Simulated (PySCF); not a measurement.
C$_{2}$H$_{6}$, charge -1, doublet, at the geometry of the source list (a state made from the parent by changing its charge; the spin is typed, not shown lowest) (in this run its highest filled SCF level lies above zero, so its values depend strongly on the basis, on diffuse functions most of all); PySCF with DF-WB97X/def2-SVPD.

The PySCF input:
```python
from pyscf import gto, scf, dft

mol = gto.Mole()
mol.atom = '''
    C    -0.752700    0.104800   -0.013400
    C     0.752700   -0.104800    0.013400
    H    -1.219900   -0.559000   -0.737500
    H    -0.992800    1.130000   -0.286500
    H    -1.186000   -0.097800    0.963600
    H     0.992800   -1.130000    0.286500
    H     1.219900    0.559000    0.737500
    H     1.186000    0.097800   -0.963600
'''
mol.basis = 'def2-svpd'
mol.charge = -1
mol.spin = 1
mol.verbose = 4
mol.build()

mf = dft.UKS(mol)
mf.xc = 'wb97x'
mf = mf.density_fit(auxbasis='def2-universal-jkfit')
mf.kernel()
```

It wrote (shortened):

```
PySCF version 2.14.0

[INPUT] verbose = 4
[INPUT] num. atoms = 8
[INPUT] num. electrons = 19
[INPUT] charge = -1
[INPUT] spin (= nelec alpha-beta = 2S) = 1
[INPUT] symmetry False subgroup None
[INPUT] Mole.unit = angstrom
[INPUT] Symbol           X                Y                Z      unit          X                Y                Z       unit  Magmom
[INPUT]  1 C     -0.752700000000   0.104800000000  -0.013400000000 AA   -1.422396853960   0.198043297854  -0.025322330069 Bohr   0.0
[INPUT]  2 C      0.752700000000  -0.104800000000   0.013400000000 AA    1.422396853960  -0.198043297854   0.025322330069 Bohr   0.0
[INPUT]  3 H     -1.219900000000  -0.559000000000  -0.737500000000 AA   -2.305276899357  -1.056356903632  -1.393673016867 Bohr   0.0
[INPUT]  4 H     -0.992800000000   1.130000000000  -0.286500000000 AA   -1.876120096468   2.135390520759  -0.541406534688 Bohr   0.0
[INPUT]  5 H     -1.186000000000  -0.097800000000   0.963600000000 AA   -2.241215183734  -0.184815214982   1.820940093631 Bohr   0.0
[INPUT]  6 H      0.992800000000  -1.130000000000   0.286500000000 AA    1.876120096468  -2.135390520759   0.541406534688 Bohr   0.0
[INPUT]  7 H      1.219900000000   0.559000000000   0.737500000000 AA    2.305276899357   1.056356903632   1.393673016867 Bohr   0.0
[INPUT]  8 H      1.186000000000   0.097800000000  -0.963600000000 AA    2.241215183734   0.184815214982  -1.820940093631 Bohr   0.0

nuclear repulsion = 42.4558564949629
number of shells = 40
number of NR pGTOs = 120
number of NR cGTOs = 88
basis = def2-svpd
ecp = {}

******** <class 'pyscf.df.df_jk.DFUKS'> ********
method = DFUKS
initial guess = minao
damping factor = 0
level_shift factor = 0
DIIS = <class 'pyscf.scf.diis.CDIIS'>
diis_start_cycle = 1
diis_space = 8
diis_damp = 0
SCF conv_tol = 1e-09
SCF conv_tol_grad = None
SCF max_cycles = 50
direct_scf = False
number electrons alpha = 10  beta = 9
XC library pyscf.dft.libxc version 7.1.2
    S. Lehtola, C. Steigemann, M. J. T. Oliveira, and M. A. L. Marques,  SoftwareX 7, 1–5 (2018)
XC functionals = wb97x
    J.-D. Chai and M. Head-Gordon,  J. Chem. Phys. 128, 084106 (2008)
radial grids:
    Treutler-Ahlrichs [JCP 102, 346 (1995); DOI:10.1063/1.469408] (M4) radial grids

becke partition: Becke, JCP 88, 2547 (1988); DOI:10.1063/1.454033
pruning grids: <function nwchem_prune>
grids dens level: 3
symmetrized grids: False
atomic radii adjust function: <function treutler_atomic_radii_adjust>
small_rho_cutoff = 0
Set gradient conv threshold to 3.16228e-05
tot grids = 87088
******** <class 'pyscf.df.df.DF'> ********
auxbasis = def2-universal-jkfit
Create RSH-DF object <pyscf.df.df.DF object> for omega=0.3
******** <class 'pyscf.df.df.DF'> ********
auxbasis = auxmol.basis = def2-universal-jkfit
init E= -79.7169934240314

cycle= 1 E= -79.6282038702481  delta_E= 0.0888  |g|= 0.165  |ddm|= 21.3
cycle= 2 E= -79.6445620630236  delta_E= -0.0164  |g|= 0.124  |ddm|= 20.1
cycle= 3 E= -79.6527424754076  delta_E= -0.00818  |g|= 0.014  |ddm|= 2.42
cycle= 4 E= -79.6532636531818  delta_E= -0.000521  |g|= 0.00429  |ddm|= 5.99
cycle= 5 E= -79.6533290959175  delta_E= -6.54e-05  |g|= 0.00164  |ddm|= 2.32
cycle= 6 E= -79.653340650743  delta_E= -1.16e-05  |g|= 0.000429  |ddm|= 1.05
cycle= 7 E= -79.6533415069788  delta_E= -8.56e-07  |g|= 0.000119  |ddm|= 0.172
cycle= 8 E= -79.6533415767915  delta_E= -6.98e-08  |g|= 1.53e-05  |ddm|= 0.0178
cycle= 9 E= -79.6533415774882  delta_E= -6.97e-10  |g|= 2.93e-06  |ddm|= 0.00311
Extra cycle  E= -79.6533415775103  delta_E= -2.21e-11  |g|= 1.34e-06  |ddm|= 0.000212
converged SCF energy = -79.6533415775103  <S^2> = 0.75068081  2S+1 = 2.0006807
```
